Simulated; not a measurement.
**Question.** Rh (fcc (Cu type), Fm-3m) is relaxed with plane-wave PAW PBEsol. What lattice parameters of the conventional cell result?

**Answer.** a = 3.780 Å.

Measured, for comparison: a (Å) 3.794 [static lattice; 0 K; as given in Daniel Mejia-Rodriguez, S. B. Trickey, Physical review. B. (2018), arXiv:1807.09216] against 3.780. The calculation is for a static lattice.

The cell was relaxed with PBEsol under the symmetry of its start. No spin polarisation was allowed.

Potentials: the earlier of the program's two PAW sets. The files were generated under PBE; for other functionals the program regenerates the frozen cores, and for LDA and PBEsol the local potential too.
